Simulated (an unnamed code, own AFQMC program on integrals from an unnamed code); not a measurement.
# C₂H₄S (singlet): AFQMC on the coupled-cluster ladder as a fragment species, def2-TZVP

Aim: compute C₂H₄S (singlet) with auxiliary-field quantum Monte Carlo on the same integrals as coupled cluster, and set the energies side by side.

Method: def2-TZVP, frozen cores; program: unnamed code, Gaussian basis, and an in-house AFQMC program on its integrals; all values are calculated.

The runs, in order: PBE (unrestricted); CCSD(T) on RHF; CCSD(T) on RHF; r2SCAN (unrestricted); CCSD(T) on RHF; PBE0 (unrestricted); B3LYP (unrestricted); wB97M-V (unrestricted); B2PLYP (unrestricted); Phaseless AFQMC, CISD trial on RHF; UHF; CCSD(T) on UHF; Phaseless AFQMC, CISD trial on UHF.

1 further run of the same task is left out (it didn't finish).

## (1) The system

The geometry is a PBE0/def2-SVP stationary point (not a proven minimum).

7 atoms, charge 0, spin multiplicity 1.

Atoms are counted from 1 here; the program's logs count them from 0.

Bond lengths: C1–S2 1.629 Å, C1–H4 1.091 Å, C1–H5 1.089 Å, S2–C3 1.629 Å, C3–H6 1.089 Å, C3–H7 1.091 Å. Angles: S2–C1–H4 123.7°, S2–C1–H5 115.0°, H4–C1–H5 121.3°, C1–S2–C3 116.1°, S2–C3–H6 115.0°, S2–C3–H7 123.7°, H6–C3–H7 121.3°.

## (2) PBE (unrestricted)

Contents of in.yaml:

```yaml
crystal:
  periodic: [false, false, false]
  atoms:
    - {symbol: C, position_ang: [-0.842109, 1.172138, -0.842026]}
    - {symbol: S, position_ang: [0.472063, 0.709820, 0.002160]}
    - {symbol: C, position_ang: [0.426379, -0.791222, 0.633188]}
    - {symbol: H, position_ang: [-1.717363, 0.538754, -0.994525]}
    - {symbol: H, position_ang: [-0.792550, 2.178438, -1.255756]}
    - {symbol: H, position_ang: [1.313803, -1.081812, 1.193815]}
    - {symbol: H, position_ang: [-0.418424, -1.471715, 0.516043]}
basis:
  gaussian: {orbitals: def2-TZVP}
magnetization: {spin_polarized: true, initial_magnetization: 0}
hamiltonian: {xc: {name: PBE}}
output: {orbitals: {seedname: orbitals}}
```

Started as:

```
$ dft run in.yaml --threads 1 --pin off --events-out ev --progress --plain --max-ram 5632MiB --backend cpu
```

The log of the run:

```text
Functional definition: PBE
  name "PBE"
  cite "Perdew, Burke & Ernzerhof, Phys. Rev. Lett. 77, 3865 (1996) doi:10.1103/PhysRevLett.77.3865"
  parent pbe
  parameter kappa = 0.804
  parameter beta = 0.06672455060314922
  exchange = pbe_x(kappa = kappa, mu = beta*pi^2/3)
  correlation = pbe_c(beta = beta)
797 factors; their error is unknown
mean field evaluation 1: about -12952.2554 eV, gradient 5.5e1 eV
mean field evaluation 2: about -12928.3416 eV, gradient 8.2e1 eV
mean field evaluation 4: about -12965.9951 eV, gradient 4.7e0 eV
mean field evaluation 8: about -12966.1149 eV, gradient 2.6e-2 eV
mean field evaluation 16: about -12966.0901 eV, gradient 1.5e-5 eV
mean field -12966.09007577 eV, -476.4950215529 hartree, gradient 1.5e-5 eV, S^2 0.000000; 1 other end points of the search recorded, 0 dependent functions left out
reference -12966.09010804 eV, -476.4950227390 hartree; 16, 16 occupied and 107, 107 virtual orbitals, 797 factors
Total energy: -12966.09010804 eV, -476.4950227390 hartree
```

Wall time 2.4 s (1 thread of AMD EPYC 7R13 (Zen 3), shared host); peak memory 2 GiB.

From the report: ⟨S²⟩ of the determinant 0.000 (pure singlet: 0.00).

## (3) CCSD(T) on RHF

in.yaml: that of step 2 with these lines changed.

```diff
@@ -12,4 +12,3 @@
   gaussian: {orbitals: def2-TZVP}
-magnetization: {spin_polarized: true, initial_magnetization: 0}
-hamiltonian: {xc: {name: PBE}}
-output: {orbitals: {seedname: orbitals}}
+magnetization: {spin_polarized: false}
+correlation: {method: ccsd_t, electrons: outside_noble_gas, hamiltonian_folder: ham}
```

Started as:

```
$ dft run in.yaml --threads 1 --pin off --events-out ev --progress --plain --max-ram 16896MiB --backend cuda --devices 0, --max-vram 18GiB
```

The log of the run, cut to the lines that bear on the results:

```text
Functional definition: HF
  name "HF"
  cite "Fock, Z. Phys. 61, 126 (1930) doi:10.1007/BF01340294"
  parent pbe
[...]
815 factors; integrals over basis functions are off by at most 1.2e-3 eV
[...]
mean field -12939.80910232 eV, -475.5292135926 hartree, gradient 3.1e-6 eV, S^2 0.000000; 0 other end points of the search recorded, 0 dependent functions left out; unrestricted orbitals would lower it
7 core orbitals not correlated: weight in the atoms' cores, before any rotation towards them, 1.000 or more for the frozen orbitals, at most 0.000 for the correlated occupied ones
reference -12939.80910232 eV, -475.5292135926 hartree; 9, 9 occupied and 107, 107 virtual orbitals, 815 factors
second order -14.04710896 eV of doubles, -0.00000000 eV of singles
cycle   1  -14.29625267 eV  change   -2.5e-1 eV  update   1.0e-1
[...]
cycle  10  -14.82617140 eV  change    9.6e-6 eV  update   4.6e-6
perturbative correction -0.80576249 eV, -0.0296112254 hartree
Total energy: -12955.44103621 eV, -476.1036765675 hartree
```

Run time: 5.5 s. Hardware: 1 × NVIDIA H100 80GB HBM3 with 1 thread of AMD EPYC 7R13 (Zen 3), shared host; peak host memory 2 GiB.

From the report: correlation -15.6319 eV; T1 0.016; largest double amplitude 0.14.

This run also writes the integrals to the folder ham.

## (4) CCSD(T) on RHF

in.yaml: that of step 3 with these lines changed.

```diff
@@ -11,4 +11,4 @@
 basis:
-  gaussian: {orbitals: def2-TZVP}
+  gaussian: {orbitals: def2-TZVPP}
 magnetization: {spin_polarized: false}
-correlation: {method: ccsd_t, electrons: outside_noble_gas, hamiltonian_folder: ham}
+correlation: {method: ccsd_t, electrons: outside_noble_gas}
```

The command is unchanged.

The log of the run, cut to the lines that bear on the results:

```text
Functional definition: HF
  name "HF"
  cite "Fock, Z. Phys. 61, 126 (1930) doi:10.1007/BF01340294"
  parent pbe
[...]
930 factors; integrals over basis functions are off by at most 9.5e-4 eV
[...]
mean field -12939.85115586 eV, -475.5307590317 hartree, gradient 2.7e-6 eV, S^2 0.000000; 0 other end points of the search recorded, 0 dependent functions left out; unrestricted orbitals would lower it
7 core orbitals not correlated: weight in the atoms' cores, before any rotation towards them, 1.000 or more for the frozen orbitals, at most 0.000 for the correlated occupied ones
reference -12939.85115586 eV, -475.5307590317 hartree; 9, 9 occupied and 144, 144 virtual orbitals, 930 factors
second order -14.42871592 eV of doubles, -0.00000000 eV of singles
cycle   1  -14.62241663 eV  change   -1.9e-1 eV  update   1.0e-1
[...]
cycle   9  -15.14851481 eV  change    1.4e-5 eV  update   1.6e-5
perturbative correction -0.82829248 eV, -0.0304391874 hartree
Total energy: -12955.82796315 eV, -476.1178958701 hartree
```

Run time: 4 s. Hardware: 1 × NVIDIA H100 80GB HBM3 with 1 thread of AMD EPYC 7R13 (Zen 3), shared host; peak host memory 2 GiB.

From the report: correlation -15.9768 eV; T1 0.015; largest double amplitude 0.14.

## (5) r2SCAN (unrestricted)

in.yaml: that of step 4 with these lines changed.

```diff
@@ -11,4 +11,4 @@
 basis:
-  gaussian: {orbitals: def2-TZVPP}
-magnetization: {spin_polarized: false}
-correlation: {method: ccsd_t, electrons: outside_noble_gas}
+  gaussian: {orbitals: def2-TZVP}
+magnetization: {spin_polarized: true, initial_magnetization: 0}
+hamiltonian: {xc: {name: r2SCAN}}
```

Started as:

```
$ dft run in.yaml --threads 1 --pin off --events-out ev --progress --plain --max-ram 5632MiB --backend cpu
```

The log of the run:

```text
Functional definition: r2SCAN
  name "r2SCAN"
  cite "Furness, Kaplan, Ning, Perdew & Sun, J. Phys. Chem. Lett. 11, 8208 (2020) doi:10.1021/acs.jpclett.0c02405"
  cite "Furness, Kaplan, Ning, Perdew & Sun, J. Phys. Chem. Lett. 11, 9248 (2020) doi:10.1021/acs.jpclett.0c03077"
  parent r2scan
  parameter k0 = 0.174
  parameter k1 = 0.065
  parameter a1 = 4.9479
  exchange = r2scan_x(k0 = k0, k1 = k1, a1 = a1)
  correlation = r2scan_c
797 factors; their error is unknown
mean field evaluation 1: about -12960.7251 eV, gradient 4.8e1 eV
mean field evaluation 2: about -12947.2649 eV, gradient 6.7e1 eV
mean field evaluation 4: about -12971.4612 eV, gradient 3.2e0 eV
mean field evaluation 8: about -12971.5175 eV, gradient 2.0e-1 eV
mean field evaluation 16: about -12971.4963 eV, gradient 3.7e-5 eV
mean field -12971.49634437 eV, -476.6936982596 hartree, gradient 1.4e-5 eV, S^2 0.000000; 1 other end points of the search recorded, 0 dependent functions left out
reference -12971.49635540 eV, -476.6936986651 hartree; 16, 16 occupied and 107, 107 virtual orbitals, 797 factors
Total energy: -12971.49635540 eV, -476.6936986651 hartree
```

Wall time 10 s (1 thread of AMD EPYC 7R13 (Zen 3), shared host); peak memory 2 GiB.

From the report: ⟨S²⟩ of the determinant 0.000 (pure singlet: 0.00).

## (6) CCSD(T) on RHF

in.yaml: that of step 5 with these lines changed.

```diff
@@ -11,4 +11,4 @@
 basis:
-  gaussian: {orbitals: def2-TZVP}
-magnetization: {spin_polarized: true, initial_magnetization: 0}
-hamiltonian: {xc: {name: r2SCAN}}
+  gaussian: {orbitals: "def2-QZVPP.json"}
+magnetization: {spin_polarized: false}
+correlation: {method: ccsd_t, electrons: outside_noble_gas}
```

Started as:

```
$ dft run in.yaml --threads 1 --pin off --events-out ev --progress --plain --max-ram 16896MiB --backend cuda --devices 0, --max-vram 18GiB
```

The log of the run, cut to the lines that bear on the results:

```text
Functional definition: HF
  name "HF"
  cite "Fock, Z. Phys. 61, 126 (1930) doi:10.1007/BF01340294"
  parent pbe
[...]
1804 factors; integrals over basis functions are off by at most 8.4e-4 eV
[...]
mean field -12940.27073196 eV, -475.5461781690 hartree, gradient 4.0e-6 eV, S^2 0.000000; 0 other end points of the search recorded, 0 dependent functions left out; unrestricted orbitals would lower it
7 core orbitals not correlated: weight in the atoms' cores, before any rotation towards them, 1.000 or more for the frozen orbitals, at most 0.000 for the correlated occupied ones
reference -12940.27073196 eV, -475.5461781690 hartree; 9, 9 occupied and 288, 288 virtual orbitals, 1804 factors
second order -15.43520250 eV of doubles, -0.00000000 eV of singles
cycle   1  -15.43094927 eV  change    4.3e-3 eV  update   1.0e-1
[...]
cycle   9  -15.97400262 eV  change    1.9e-6 eV  update   1.8e-5
perturbative correction -0.91055297 eV, -0.0334622046 hartree
Total energy: -12957.15528755 eV, -476.1666741421 hartree
```

Run time: 7 s. Hardware: 1 × NVIDIA H100 80GB HBM3 with 1 thread of AMD EPYC 7R13 (Zen 3), shared host; peak host memory 2 GiB.

From the report: correlation -16.8846 eV; T1 0.015; largest double amplitude 0.13.

## (7) PBE0 (unrestricted)

in.yaml: that of step 6 with these lines changed.

```diff
@@ -11,4 +11,5 @@
 basis:
-  gaussian: {orbitals: "def2-QZVPP.json"}
-magnetization: {spin_polarized: false}
-correlation: {method: ccsd_t, electrons: outside_noble_gas}
+  gaussian: {orbitals: def2-TZVP}
+magnetization: {spin_polarized: true, initial_magnetization: 0}
+hamiltonian: {xc: {name: PBE0}}
+output: {orbitals: {seedname: orbitals}}
```

Started as:

```
$ dft run in.yaml --threads 1 --pin off --events-out ev --progress --plain --max-ram 5632MiB --backend cpu
```

The log of the run:

```text
Functional definition: PBE0
  name "PBE0"
  cite "Adamo & Barone, J. Chem. Phys. 110, 6158 (1999) doi:10.1063/1.478522"
  cite "Perdew, Burke & Ernzerhof, Phys. Rev. Lett. 77, 3865 (1996) doi:10.1103/PhysRevLett.77.3865"
  parent pbe
  parameter a = 0.25
  parameter kappa = 0.804
  parameter beta = 0.06672455060314922
  exchange = (1 - a)*pbe_x(kappa = kappa, mu = beta*pi^2/3) + a*exact_x
  correlation = pbe_c(beta = beta)
807 factors; their error is unknown
mean field evaluation 1: about -12959.6135 eV, gradient 4.0e1 eV
mean field evaluation 2: about -12954.8024 eV, gradient 4.9e1 eV
mean field evaluation 4: about -12967.0016 eV, gradient 1.5e0 eV
mean field evaluation 8: about -12967.0096 eV, gradient 8.5e-2 eV
mean field evaluation 16: about -12967.0265 eV, gradient 1.6e-5 eV
mean field -12967.02651302 eV, -476.5294349872 hartree, gradient 1.2e-6 eV, S^2 0.000000; 1 other end points of the search recorded, 0 dependent functions left out
reference -12967.02653709 eV, -476.5294358719 hartree; 16, 16 occupied and 107, 107 virtual orbitals, 807 factors
Total energy: -12967.02653709 eV, -476.5294358719 hartree
```

Run time: 6.5 s. Hardware: 1 thread of AMD EPYC 7R13 (Zen 3), shared host; peak memory 2 GiB.

From the report: ⟨S²⟩ of the determinant 0.000 (pure singlet: 0.00).

## (8) B3LYP (unrestricted)

in.yaml: that of step 7 with these lines changed.

```diff
@@ -13,3 +13,2 @@
 magnetization: {spin_polarized: true, initial_magnetization: 0}
-hamiltonian: {xc: {name: PBE0}}
-output: {orbitals: {seedname: orbitals}}
+hamiltonian: {xc: {name: B3LYP}}
```

Launched as before.

The log of the run, cut to the lines that bear on the results:

```text
Functional definition: B3LYP
  name "B3LYP"
  cite "Stephens, Devlin, Chabalowski & Frisch, J. Phys. Chem. 98, 11623 (1994) doi:10.1021/j100096a001"
  cite "Becke, Phys. Rev. A 38, 3098 (1988) doi:10.1103/PhysRevA.38.3098"
  cite "Lee, Yang & Parr, Phys. Rev. B 37, 785 (1988) doi:10.1103/PhysRevB.37.785"
  cite "Vosko, Wilk & Nusair, Can. J. Phys. 58, 1200 (1980) doi:10.1139/p80-159"
[...]
807 factors; their error is unknown
[...]
mean field -12974.13670433 eV, -476.7907296985 hartree, gradient 1.5e-5 eV, S^2 0.000000; 1 other end points of the search recorded, 0 dependent functions left out
reference -12974.13692032 eV, -476.7907376358 hartree; 16, 16 occupied and 107, 107 virtual orbitals, 807 factors
Total energy: -12974.13692032 eV, -476.7907376358 hartree
```

Run time: 4 s. Hardware: 1 thread of AMD EPYC 7R13 (Zen 3), shared host; peak memory 2.3 GiB.

From the report: ⟨S²⟩ of the determinant 0.000 (pure singlet: 0.00).

## (9) wB97M-V (unrestricted)

in.yaml: that of step 8 with these lines changed.

```diff
@@ -13,2 +13,3 @@
 magnetization: {spin_polarized: true, initial_magnetization: 0}
-hamiltonian: {xc: {name: B3LYP}}
+hamiltonian: {xc: {name: wB97M-V}}
+output: {orbitals: {seedname: orbitals}}
```

Same command.

The log of the run, cut to the lines that bear on the results:

```text
Functional definition: wB97M-V
  name "wB97M-V"
  cite "Mardirossian & Head-Gordon, J. Chem. Phys. 144, 214110 (2016) doi:10.1063/1.4952647"
  cite "Becke, J. Chem. Phys. 107, 8554 (1997) doi:10.1063/1.475007"
  cite "Vydrov & Van Voorhis, J. Chem. Phys. 133, 244103 (2010) doi:10.1063/1.3521275"
  # Of w^i u^j: cxij and so on, Table III.
[...]
  gx(w, u) = 1 - cx + cx01*u + cx10*w
  gss(w, u) = css00 + css04*u^4 + css10*w + css20*w^2 + css43*w^4*u^3
  gos(w, u) = cos00 + cos10*w + (cos20 + cos21*u)*w^2 + (cos60 + cos61*u)*w^6
[...]
      + integral(e_c_pw_mod_opposite_spin*gos(b97_w_opposite, b97_u_opposite)) + vv10(b, c)
800 factors; their error is unknown
207 factors; integrals over basis functions are off by at most 1.4e-5 eV
[...]
mean field -12971.54198842 eV, -476.6953756473 hartree, gradient 7.6e-6 eV, S^2 0.000000; 1 other end points of the search recorded, 0 dependent functions left out
reference -12971.54202751 eV, -476.6953770841 hartree; 16, 16 occupied and 107, 107 virtual orbitals, 800 factors
Total energy: -12971.54202751 eV, -476.6953770841 hartree
```

It took 21 s on 1 thread of AMD EPYC 7R13 (Zen 3), shared host; peak memory 2.3 GiB.

From the report: ⟨S²⟩ of the determinant 0.000 (pure singlet: 0.00).

## (10) B2PLYP (unrestricted)

in.yaml: that of step 9 with these lines changed.

```diff
@@ -13,3 +13,3 @@
 magnetization: {spin_polarized: true, initial_magnetization: 0}
-hamiltonian: {xc: {name: wB97M-V}}
-output: {orbitals: {seedname: orbitals}}
+hamiltonian: {xc: {name: B2PLYP}}
+correlation: {electrons: outside_noble_gas}
```

Same command.

The log of the run, cut to the lines that bear on the results:

```text
Functional definition: B2PLYP
  name "B2PLYP"
  cite "Grimme, J. Chem. Phys. 124, 034108 (2006) doi:10.1063/1.2148954"
  cite "Becke, Phys. Rev. A 38, 3098 (1988) doi:10.1103/PhysRevA.38.3098"
  cite "Lee, Yang & Parr, Phys. Rev. B 37, 785 (1988) doi:10.1103/PhysRevB.37.785"
[...]
815 factors; integrals over basis functions are off by at most 1.2e-3 eV
[...]
mean field -12963.23289504 eV, -476.3900220978 hartree, gradient 2.9e-6 eV, S^2 0.307335; 3 other end points of the search recorded, 0 dependent functions left out
7 core orbitals not correlated: weight in the atoms' cores, before any rotation towards them, 1.000 or more for the frozen orbitals, at most 0.000 for the correlated occupied ones
reference -12963.23303143 eV, -476.3900271102 hartree; 9, 9 occupied and 107, 107 virtual orbitals, 815 factors
second order -16.70210325 eV of doubles, -0.00000000 eV of singles
Total energy: -12967.74259931 eV, -476.5557506731 hartree
```

Run time: 10 s. Hardware: 1 thread of AMD EPYC 7R13 (Zen 3), shared host; peak memory 2.3 GiB.

From the report: ⟨S²⟩ of the determinant 0.307 (pure singlet: 0.00).

## (11) Phaseless AFQMC, CISD trial on RHF

It reads the integrals that the CCSD(T) run on this determinant wrote.

Started as:

```
$ afqmc ham --method phaseless --trial cisd --walkers 2300 --populations 20 --least-time 60 --time-step 0.005 --steps-per-block 50 --equilibration-blocks 28 --max-blocks 4000 --target-error 0.00026 --factor-cut 1e-05 --seed 2415 --release-times 0.24,0.51,0.99,1.5 --release-step 0.03 --release-every 4 --taylor-order 6
```

The log of the run:

```text
orbitals 116  electrons 9 9  factors 814 of 815
reference energy -475.52921359 Eh
CCSD correlation -0.54485202 Eh in 11 cycles, weight of the determinant in the CISD state 0.7998
energy of the start -476.074051 Eh
 block  time / (1/Eh)  mean weight  energy / Eh
     1     0.250  1.0000  -476.060242
     2     0.500  1.0002  -476.070976
     3     0.750  1.0001  -476.080459
     4     1.000  1.0004  -476.086581
     5     1.250  1.0007  -476.092016
     6     1.500  0.9999  -476.093801
     7     1.750  1.0000  -476.097592
     8     2.000  1.0002  -476.099592
     9     2.250  1.0000  -476.098092
    10     2.500  1.0000  -476.099362
    13     3.250  1.0003  -476.100939
    17     4.250  1.0000  -476.107705
    21     5.250  1.0006  -476.105560
    25     6.250  0.9998  -476.104388
    29     7.250  0.9999  -476.104135
    33     8.250  0.9999  -476.108320
    37     9.250  0.9999  -476.106124
    41    10.250  1.0000  -476.105665
    45    11.250  1.0005  -476.106613
    49    12.250  1.0002  -476.105397
    53    13.250  1.0004  -476.102819
    57    14.250  0.9999  -476.104067
    61    15.250  0.9998  -476.106213
    65    16.250  1.0003  -476.104688
    69    17.250  1.0006  -476.104300
    73    18.250  1.0006  -476.105290
    77    19.250  1.0008  -476.102833
    81    20.250  0.9996  -476.104041
    85    21.250  1.0000  -476.102181
    89    22.250  1.0008  -476.102562
    93    23.250  0.9999  -476.100912
    97    24.250  1.0006  -476.104664
   101    25.250  1.0002  -476.104146
   105    26.250  0.9998  -476.102984
   109    27.250  0.9999  -476.107152
   113    28.250  1.0001  -476.104262
   117    29.250  0.9995  -476.105077
   121    30.250  1.0000  -476.104145
   125    31.250  1.0003  -476.107773
   129    32.250  0.9998  -476.105433
   133    33.250  0.9994  -476.107366
   137    34.250  0.9998  -476.106116
   141    35.250  0.9999  -476.105589
   145    36.250  1.0001  -476.105250
   149    37.250  1.0001  -476.105866
   153    38.250  0.9995  -476.107752
   157    39.250  1.0000  -476.107789
   161    40.250  0.9998  -476.106661
   165    41.250  0.9998  -476.104990
error from the spread of 20 populations
released: time / (1/Eh)  energy / Eh  error  mean overlap
  0.24  -476.105673  0.000290  0.9959
  0.51  -476.106210  0.000265  0.9913
  0.99  -476.106820  0.000414  0.9838
  1.50  -476.106048  0.000573  0.9820
energy -476.105137 +/- 0.000308 Eh
```

Energy -12955.4808 ± 0.0084 eV. Caveats: constraint bias not in the error.

## (12) UHF

in.yaml: that of step 10 with these lines changed.

```diff
@@ -13,3 +13,3 @@
 magnetization: {spin_polarized: true, initial_magnetization: 0}
-hamiltonian: {xc: {name: B2PLYP}}
-correlation: {electrons: outside_noble_gas}
+hamiltonian: {xc: hf}
+output: {orbitals: {seedname: orbitals}}
```

Started as:

```
$ dft run in.yaml --threads 1 --pin off --events-out ev --progress --plain --max-ram 16896MiB --backend cuda --devices 0, --max-vram 18GiB
```

The log of the run:

```text
Functional definition: HF
  name "HF"
  cite "Fock, Z. Phys. 61, 126 (1930) doi:10.1007/BF01340294"
  parent pbe
  exchange = exact_x
  correlation = 0
964 factors; their error is unknown
mean field evaluation 1: about -12937.6391 eV, gradient 1.9e1 eV
mean field evaluation 2: about -12939.3051 eV, gradient 8.1e0 eV
mean field evaluation 4: about -12939.6776 eV, gradient 3.5e-1 eV
mean field evaluation 8: about -12939.8090 eV, gradient 1.4e-3 eV
mean field evaluation 16: about -12940.2914 eV, gradient 4.3e-3 eV
mean field evaluation 32: about -12940.2921 eV, gradient 2.4e-3 eV
mean field -12940.29211993 eV, -475.5469641623 hartree, gradient 1.7e-5 eV, S^2 0.716168; 2 other end points of the search recorded, 0 dependent functions left out
reference -12940.29211993 eV, -475.5469641623 hartree; 16, 16 occupied and 107, 107 virtual orbitals, 964 factors
Total energy: -12940.29211993 eV, -475.5469641623 hartree
```

Wall time 7 s (1 × NVIDIA H100 80GB HBM3 with 1 thread of AMD EPYC 7R13 (Zen 3), shared host); peak host memory 2.3 GiB.

From the report: ⟨S²⟩ of the determinant 0.716 (pure singlet: 0.00). The determinant is far from a pure spin state, so its energy mixes those of several spin states (harmless only where they are near-degenerate, as at dissociation).

[end of part 1 of 2]
